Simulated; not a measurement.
# AlBH2 (singlet): inputs that go wrong

2 inputs are run for AlBH2 (singlet) as typed; the log has to tell whether the result can be used and what must change.

Method: the settings change from run to run; program: unnamed code, Gaussian basis.

13 further runs of the same task are left out: 6 that didn't finish, 7 set aside as unsound or not needed. Runs told in other sessions of the task aren't counted.

## 1. The system

The geometry is a PBE0/def2-TZVP stationary point (not a proven minimum).

4 atoms, charge 0, spin multiplicity 1.

Atoms are counted from 1 here; the program's logs count them from 0.

Bond lengths: B1–Al2 2.240 Å, B1–H3 1.206 Å, B1–H4 1.206 Å. Angles: Al2–B1–H3 123.6°, Al2–B1–H4 123.6°, H3–B1–H4 112.9°.

## 2. Attempt 1

in.yaml

```yaml
crystal:
  periodic: [false, false, false]
  atoms:
    - {symbol: B, position_ang: [0.000000, 0.000000, 1.484785]}
    - {symbol: Al, position_ang: [0.000000, 0.000000, -0.755666]}
    - {symbol: H, position_ang: [0.000000, 1.004980, 2.151421]}
    - {symbol: H, position_ang: [0.000000, -1.004980, 2.151421]}
basis:
  gaussian: {orbitals: STO-3G}
hamiltonian: {xc: pbe0}
correlation: {method: sc_nevpt2, electrons: outside_noble_gas, active_space: {window: {electrons: 2, orbitals: 2}}}
```

On the command line:

```sh
dft run in.yaml --threads 1 --pin off --events-out ev --progress --plain --max-ram 2393MiB
```

What it wrote:

```text
Error: invalid value for `correlation.active_space`: it starts from restricted Hartree–Fock orbitals; set hamiltonian.xc: hf without magnetization.spin_polarized
```

It took 0.03 s on 1 thread of Arm Neoverse V1, shared host.

Diagnosis: The run was refused. An active space is asked on a functional's orbitals. To mend it, start from Hartree-Fock.

## 3. Attempt 2

in.yaml

```yaml
crystal:
  periodic: [false, false, false]
  atoms:
    - {symbol: B, position_ang: [0.000000, 0.000000, 1.484785]}
    - {symbol: Al, position_ang: [0.000000, 0.000000, -0.755666]}
    - {symbol: H, position_ang: [0.000000, 1.004980, 2.151421]}
    - {symbol: H, position_ang: [0.000000, -1.004980, 2.151421]}
basis:
  gaussian: {orbitals: cc-pVTZ}
magnetization: {spin_polarized: false, initial_magnetization: 6}
correlation: {method: ccsd_t, electrons: valence}
```

Same command.

What it wrote:

```text
Functional definition: HF
  name "HF"
  cite "Fock, Z. Phys. 61, 126 (1930) doi:10.1007/BF01340294"
  parent pbe
  exchange = exact_x
  correlation = 0
547 factors; integrals over basis functions are off by at most 1.4e-3 eV
mean field evaluation 1: about -7273.3602 eV, gradient 1.2e1 eV
mean field evaluation 2: about -7273.3654 eV, gradient 1.2e1 eV
mean field evaluation 4: about -7275.3567 eV, gradient 1.5e0 eV
mean field evaluation 8: about -7275.4102 eV, gradient 1.6e-3 eV
mean field evaluation 16: about -7275.3959 eV, gradient 2.1e-1 eV
mean field evaluation 32: about -7275.4102 eV, gradient 4.4e-6 eV
mean field evaluation 64: about -7271.5212 eV, gradient 4.4e-3 eV
mean field -7275.41016150 eV, -267.3663919851 hartree, gradient 4.4e-6 eV, S^2 12.000000; 3 other end points of the search recorded, 0 dependent functions left out
determinant -7275.41016150 eV, -267.3663919851 hartree, with singles and doubles -7278.72651512 eV, -267.4882657327 hartree
determinant -7272.91443725 eV, -267.2746758103 hartree, with singles and doubles -7276.29985677 eV, -267.3990876833 hartree
6 core orbitals not correlated: weight in the atoms' cores, before any rotation towards them, 1.000 or more for the frozen orbitals, at most 0.000 for the correlated occupied ones
reference -7275.41016150 eV, -267.3663919851 hartree; 7, 1 occupied and 79, 85 virtual orbitals, 547 factors
second order -2.60032322 eV of doubles, -0.06208181 eV of singles
cycle   1  -3.25055000 eV  change   -2.6e-1 eV  update   1.9e-2
cycle   2  -3.26597894 eV  change   -1.5e-2 eV  update   5.8e-3
cycle   3  -3.26948576 eV  change   -3.5e-3 eV  update   2.3e-3
cycle   4  -3.27103253 eV  change   -1.5e-3 eV  update   1.0e-3
cycle   5  -3.27103077 eV  change    1.8e-6 eV  update   3.5e-4
cycle   6  -3.27100688 eV  change    2.4e-5 eV  update   1.0e-4
cycle   7  -3.27101606 eV  change   -9.2e-6 eV  update   2.6e-5
cycle   8  -3.27101676 eV  change   -6.9e-7 eV  update   7.7e-6
perturbative correction -0.10943707 eV, -0.0040217380 hartree
Total energy: -7278.79061533 eV, -267.4906213717 hartree
```

It took 4.7 s on 1 thread of Arm Neoverse V1, shared host; peak memory 0.36 GiB.

**Diagnosis.** The run converged, which proves nothing about the input. Far too many unpaired electrons are asked for. Its energy belongs to the state of multiplicity 7, not to the singlet that was meant. Cure: set initial_magnetization to that of the wanted state.

## 4. Summary

| attempt | level | ended | cause | time |
| --- | --- | --- | --- | --- |
| 1 | NEVPT2(2,2)/STO-3G | refused | an active space is asked on a functional's orbitals | 0.03 s |
| 2 | CCSD(T) on ROHF/cc-pVTZ | converged | far too many unpaired electrons are asked for | 4.7 s |

1 refused, 1 converged. The input that converges on a wrong geometry or spin is the dangerous one: no error points at it, so geometry and ⟨S²⟩ have to be checked.
